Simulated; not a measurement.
**PH₄ (doublet): trial inputs and their diagnosis at distance P1–H3 = 1.410 Å**

3 inputs are run for PH₄ (doublet) as typed; the log has to tell whether the result can be used and what must change.

Computed with an electronic-structure code, Gaussian basis. Level: the settings change from run to run.

### 1 The system

The geometry derives from a PBE0/def2-TZVP stationary point (not a proven minimum). One bond is set to the value named and the two fragments are kept rigid.

5 atoms, charge 0, spin multiplicity 2.

Atoms are counted from 1 here; the program's logs count them from 0.

Bond lengths: P1–H2 1.519 Å, P1–H3 1.410 Å, P1–H4 1.410 Å, P1–H5 1.519 Å. Angles: H2–P1–H3 92.8°, H2–P1–H4 92.8°, H2–P1–H5 171.2°, H3–P1–H4 99.8°, H3–P1–H5 92.8°, H4–P1–H5 92.8°.

Coordinates:

```xyz
5
charge 0, multiplicity 2
P     0.0456    0.0000    0.0000
H     0.1616    0.0000   -1.5147
H    -0.8626    1.0782    0.0000
H    -0.8626   -1.0782    0.0000
H     0.1616    0.0000    1.5147
```

### 2 Try 1

in.yaml

```yaml
crystal:
  periodic: [false, false, false]
  atoms:
    - {symbol: P, position_ang: [0.045627, 0.000000, 0.000000]}
    - {symbol: H, position_ang: [0.161577, 0.000000, -1.514668]}
    - {symbol: H, position_ang: [-0.862630, 1.078238, 0.000000]}
    - {symbol: H, position_ang: [-0.862630, -1.078238, 0.000000]}
    - {symbol: H, position_ang: [0.161577, 0.000000, 1.514668]}
basis:
  gaussian: {orbitals: 6-31G}
magnetization: {spin_polarized: false, initial_magnetization: 1}
correlation: {method: sc_nevpt2, electrons: outside_noble_gas, active_space: {window: {electrons: 1, orbitals: 3}, states: [{multiplicity: 2, weights: [0.5, 0.5, 0.5, 0.5]}]}}
```

On the command line:

```
$ dft run in.yaml --threads 1 --pin off --events-out ev --progress --plain --max-ram 2393MiB
```

Log:

```text
Functional definition: HF
  name "HF"
  cite "Fock, Z. Phys. 61, 126 (1930) doi:10.1007/BF01340294"
  parent pbe
  exchange = exact_x
  correlation = 0
450 factors; integrals over basis functions are off by at most 1.5e-7 eV
mean field evaluation 1: about -9329.3897 eV, gradient 8.1e0 eV
mean field evaluation 2: about -9329.3940 eV, gradient 8.1e0 eV
mean field evaluation 4: about -9329.7296 eV, gradient 2.7e-1 eV
mean field evaluation 8: about -9329.7302 eV, gradient 1.4e-6 eV
mean field -9329.73015931 eV, -342.8612594362 hartree, gradient 1.9e-6 eV, S^2 0.750000; 0 other end points of the search recorded, 0 dependent functions left out
reference -9329.73015931 eV, -342.8612594362 hartree; 10, 9 occupied and 11, 12 virtual orbitals, 450 factors
Error: 4 states are sought, and the space of determinants holds 3 states of this symmetry and spin
```

Run time: 0.15 s. Hardware: 1 thread of Intel Xeon Platinum 8488C, shared host.

Diagnosis: The run stopped with an error. It says: «4 states are sought, and the space of determinants holds 3 states of this symmetry and spin». Cure: ask for fewer states or enlarge the space.

### 3 Try 2

in.yaml

```yaml
crystal:
  periodic: [false, false, false]
  atoms:
    - {symbol: P, position_ang: [0.045627, 0.000000, 0.000000]}
    - {symbol: H, position_ang: [0.161577, 0.000000, -1.514668]}
    - {symbol: H, position_ang: [-0.862630, 1.078238, 0.000000]}
    - {symbol: H, position_ang: [-0.862630, -1.078238, 0.000000]}
    - {symbol: H, position_ang: [0.161577, 0.000000, 1.514668]}
basis:
  gaussian: {orbitals: 6-31G}
magnetization: {spin_polarized: false, initial_magnetization: 1}
hamiltonian: {xc: r2scan}
correlation: {method: sc_nevpt2, electrons: outside_noble_gas, active_space: {window: {electrons: 3, orbitals: 3}}}
```

The command is unchanged.

Log:

```text
Error: invalid value for `correlation.active_space`: it starts from restricted Hartree–Fock orbitals; set hamiltonian.xc: hf without magnetization.spin_polarized
```

It took 0.03 s on 1 thread of Intel Xeon Platinum 8488C, shared host.

Diagnosis: The run was refused. An active space is asked on a functional's orbitals. Fix: start from Hartree-Fock. 

### 4 Try 3

in.yaml

```yaml
crystal:
  periodic: [false, false, false]
  atoms:
    - {symbol: P, position_ang: [0.024146, 0.000000, 0.000000]}
    - {symbol: H, position_ang: [0.085507, 0.000000, -0.801562]}
    - {symbol: H, position_ang: [-0.456504, 0.570604, 0.000000]}
    - {symbol: H, position_ang: [-0.456504, -0.570604, 0.000000]}
    - {symbol: H, position_ang: [0.085507, 0.000000, 0.801562]}
basis:
  gaussian: {orbitals: def2-mTZVP}
magnetization: {spin_polarized: true, initial_magnetization: 1}
hamiltonian: {xc: {name: B3LYP}}
correlation: {method: ccsdt_q, electrons: valence}
output: {forces: true}
```

The command is unchanged.

Log (excerpt; [...] marks lines left out):

```text
Functional definition: B3LYP
  name "B3LYP"
  cite "Stephens, Devlin, Chabalowski & Frisch, J. Phys. Chem. 98, 11623 (1994) doi:10.1021/j100096a001"
  cite "Becke, Phys. Rev. A 38, 3098 (1988) doi:10.1103/PhysRevA.38.3098"
  cite "Lee, Yang & Parr, Phys. Rev. B 37, 785 (1988) doi:10.1103/PhysRevB.37.785"
  cite "Vosko, Wilk & Nusair, Can. J. Phys. 58, 1200 (1980) doi:10.1139/p80-159"
[...]
533 factors; integrals over basis functions are off by at most 2.4e-7 eV
[...]
a density is far from that of the atoms, so the factors are made again for it
594 factors; integrals over basis functions are off by at most 1.4e-7 eV
[...]
mean field -9287.30227574 eV, -341.3020634739 hartree, gradient 2.9e-6 eV, S^2 0.751013; 1 other end points of the search recorded, 0 dependent functions left out
5 core orbitals not correlated: weight in the atoms' cores, before any rotation towards them, 0.999 or more for the frozen orbitals, at most 0.000 for the correlated occupied ones
reference -9266.60877513 eV, -340.5415913529 hartree; 5, 4 occupied and 24, 25 virtual orbitals, 594 factors
second order -3.44482104 eV of doubles, -0.09962699 eV of singles
cycle   1  -3.94186890 eV  change   -4.0e-1 eV  update   4.1e-2
[...]
cycle  12  -4.13656797 eV  change   -2.2e-7 eV  update   6.1e-7
perturbative correction -0.00174135 eV, -0.0000639933 hartree
[...]
Total energy: -9270.74708444 eV, -340.6936714152 hartree
Atom 0 at     0.024146     0.000000     0.000000 Å, force   110.965452    -0.000000     0.000000 eV/Å
Atom 1 at     0.085507     0.000000    -0.801562 Å, force     7.830920    -0.000000   -75.084638 eV/Å
Atom 2 at    -0.456504     0.570604     0.000000 Å, force   -63.313646    76.099410     0.000000 eV/Å
Atom 3 at    -0.456504    -0.570604     0.000000 Å, force   -63.313646   -76.099410    -0.000000 eV/Å
Atom 4 at     0.085507     0.000000     0.801562 Å, force     7.830920    -0.000000    75.084638 eV/Å
Dipole moment:    -0.249440    -0.000000     0.000000 e Å
```

It took 37 s on 1 thread of Intel Xeon Platinum 8488C, shared host; peak memory 0.69 GiB.

What is wrong: The run converged, which proves nothing about the input. The coordinates are scaled by the bohr-ångström factor. The shortest distance is 0.75 Å, against 1.41 Å in the geometry of step 1. Its energy belongs to another geometry. To mend it, restore the coordinates in ångström. The input holds other settings too (on B3LYP orbitals).

### 5 How the runs ended

```
try                level                ended                                                                                        cause    time
  1    NEVPT2(1,3)/6-31G  stopped by an error  4 states are sought, and the space of determinants holds 3 states of this symmetry and spin  0.15 s
  2    NEVPT2(3,3)/6-31G              refused                                          an active space is asked on a functional's orbitals  0.03 s
  3  CCSDT(Q)/def2-mTZVP            converged                                       the coordinates are scaled by the bohr-ångström factor    37 s
```

1 stopped by an error, 1 refused, 1 converged. The input that converges on a wrong geometry or spin is the dangerous one: no error points at it, so geometry and ⟨S²⟩ have to be checked.
